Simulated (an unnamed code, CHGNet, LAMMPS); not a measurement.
## Rock-salt CaO, TO(Γ) frequency

Reference value: 311 cm⁻¹ (measured, temperature not stated, not corrected to a static lattice; as tabulated in Roshan et al. (2021), arXiv:2110.13857).

**Question.** What do ionic model lewis1985b, CHGNet 0.3.0, LDA, PBE, r²SCAN, HSE06, Hartree–Fock give, and how far is each from the reference?

**Answer.** 
```
level (code)                                  value (cm⁻¹)  cell (Å³/atom)  difference (%)
--------------------------------------------  ------------  --------------  --------------
ionic model lewis1985b (shell model, LAMMPS)           254           13.90           -18.3
CHGNet 0.3.0                                           262           14.27           -15.8
LDA (unnamed code)                                           291           13.04            -6.4
PBE (unnamed code)                                           255           14.09           -18.0
r²SCAN (unnamed code)                                        283           13.78            -9.0
HSE06 (unnamed code)                                         278           13.81           -10.6
Hartree–Fock (unnamed code)                                  298           14.33            -4.2
```

Closest of the ranked levels: Hartree–Fock (-4.2 %). Once the reference is moved by up to 3.0 % (a margin picked here for doubts on the reference and the settings, and for temperature and zero-point motion) and values within 0.7 % count as equal, the farthest can be ionic model lewis1985b (-18.3 %) or PBE (-18.0 %). All 7 levels lie below the reference.

The measured value isn't corrected to a static lattice, so vibrations enter the comparison.  Each level is taken at its own relaxed cell. Cutoffs and k meshes differ between the levels. The unnamed code's density-functional and Hartree–Fock values are scalar-relativistic unless marked +SOC, with PAW data made under PBE.

Empirical potentials (ionic model lewis1985b) are fitted to chosen data: where that held the value shown, agreement is built in, and what lay outside the fit can be far off. Machine-learned potentials (CHGNet 0.3.0) are trained on DFT data: a solid inside that data is no test of them.

Differences are worked out from the printed values.

The unnamed code is a program for electronic structure.
